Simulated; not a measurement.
Rock-salt RbF was calculated with PBEsol (PAW).

Settings: plane-wave cutoff 520 eV, 10×10×10 k mesh, Fermi–Dirac smearing 0.01 eV, scalar-relativistic PAW data made under PBE.

Equation-of-state points:

| V (Å³/atom) | E − E_lowest (meV/atom) | P (GPa) |
|---|---|---|
| 20.741 | 8.11 | 2.096 |
| 21.182 | 3.45 | 1.309 |
| 21.624 | 0.82 | 0.612 |
| 22.065 | 0.00 | -0.004 |
| 22.506 | 0.78 | -0.549 |
| 22.948 | 2.96 | -1.030 |
| 23.389 | 6.40 | -1.456 |

Task: Estimate the bulk modulus from the pressures at 21.624 and 22.506 Å³/atom, and compare it with a fit to all energies.

Result: B = −V dP/dV. Between V = 21.624 and 22.506 Å³/atom, dP/dV = (-0.549 − (0.612))/(22.506 − 21.624) = -1.32 GPa per Å³/atom; at the midpoint 22.065 Å³/atom this gives B ≈ 29.0 GPa. The third-order Birch–Murnaghan fit gives V0 = 22.062 Å³/atom, B0 = 29.0 GPa, B′ = 5.1, which lies within 1 % of that estimate.

Measured, for comparison: bulk modulus 30.1 GPa (4 K, zero-point motion not removed; as tabulated in Doll and Stoll (1998), arXiv:cond-mat/9801031). Computed (rounded) less measured: bulk modulus -4 %.

Computed values are for the static lattice.

Computing time: about 21 core-seconds (a rough figure).
